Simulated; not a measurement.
Relaxed bulk TiAu:

```xyz
2
Lattice="3.2178 0.0000 0.0000 0.0000 3.2178 0.0000 0.0000 0.0000 3.2178" Properties=species:S:1:pos:R:3 pbc="T T T"
Ti    1.6089    1.6089    1.6089
Au    0.0000    0.0000    0.0000
```

Miller indices refer to the conventional cell of Pm-3m (No. 221), a = 3.218 Å, b = 3.218 Å, c = 3.218 Å, α = 90.00°, β = 90.00°, γ = 90.00°.

These are results of an electronic-structure code, DFT PBEsol, scalar-relativistic, plane waves, PAW, not measurements. Cutoff 420 eV, Gaussian smearing of 0.10 eV, no spin polarisation. A dipole correction acts along the normal.

The slab isn't stoichiometric, so its surface energy depends on the chemical potentials; it is given with the excess atoms taken from the element's standard state, a limit at which the compound may itself be unstable, so the figure can be too low. The work function read from the bulk's Fermi level differs by 0.35 eV, so the slab's middle doesn't match the bulk reference (too thin, or relaxed to another structure or magnetic state).

A relaxed slab with low-index faces, about a nanometre thick, has these properties:

```yaml
Surface_energy_with_the_excess_atoms_taken_from_the_elements: 2.36 J/m²
Work_function: 3.89 eV
```

Question: Which low-index plane was cut, and which atoms end it?

Answer: The (100) plane, with Ti in the top plane and Ti in the bottom one as cut, before relaxation. The planes from bottom to top: Ti, Au, Ti, Au, Ti, Au, Ti, Au, Ti.

Spin-orbit coupling is left out, which matters for the bands of heavy elements. Spin polarisation was left out, and a magnetic state may lie lower. In some of the runs charge leaks into the vacuum, so their work functions can be off.

Time and hardware: 6 of the runs behind this needed 0.79 s to 5.7 min of wall time each (median 13 s), on 1 to 4 threads of Arm Neoverse V2 (where recorded). Among them: PBEsol cell relaxation (2 atoms), 21 s on one thread; PBEsol single point (2 runs, 2 to 9 atoms), 1.6 to 43 s each on one thread; PBEsol relaxation (9 atoms), 5.7 min on one thread. The times give a sense of scale, and aren't a controlled comparison. Some hosts were shared with other jobs. The program was a development build.
